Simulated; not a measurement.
According to the unnamed program at the r²SCAN level (PAW), MgS in the rock salt structure (Fm-3m) relaxes to a = 5.203 Å. Mg has 6 nearest neighbours from 2.60 Å (octahedral); S has 6 nearest neighbours from 2.60 Å (octahedral). Its formation energy from the elements is -1.68 eV/atom, with no fitted shifts.

The Kohn–Sham gap is 3.46 eV (indirect). The valence maximum lies at Γ and the conduction minimum at X (3 equivalent valleys). The screened hybrid HSE06 puts the gap at 3.80 eV. Electrons at the band edge weigh 0.30, 0.30, 0.52 mₑ (principal values).

The bulk modulus is 798 kbar. The relaxed-ion elastic constants in GPa are C11 = 151, C12 = 44.1, C44 = 60.3. The elastic constants imply a Debye temperature near 588 K. Bader charges are Mg +1.71, S -1.71 e.

Measured, for comparison: a (Å) 5.188 [static lattice; 0 K; as given in Tamar Goldzak, Xiao Wang, Hong-Zhou Ye et al., The Journal of Chemical Physics (2022), arXiv:2208.04865] against 5.203; B₀ (GPa) 81.0 [static lattice; 0 K; as given in Tamar Goldzak, Xiao Wang, Hong-Zhou Ye et al., The Journal of Chemical Physics (2022), arXiv:2208.04865] against 79.8; ΔH_f (eV/atom) -1.79 [room temperature; 298 K; as given in Yubo Zhang, Daniil A. Kitchaev, Julia Yang et al., npj Computational Materials (2018), doi:10.1038/s41524-018-0065-z] against -1.68. The calculation is for a static lattice.

Symmetry was held in the r²SCAN relaxation. The references are the lowest solids computed at this level, not always the standard phases.

Potentials: the later of the program's two PAW sets.
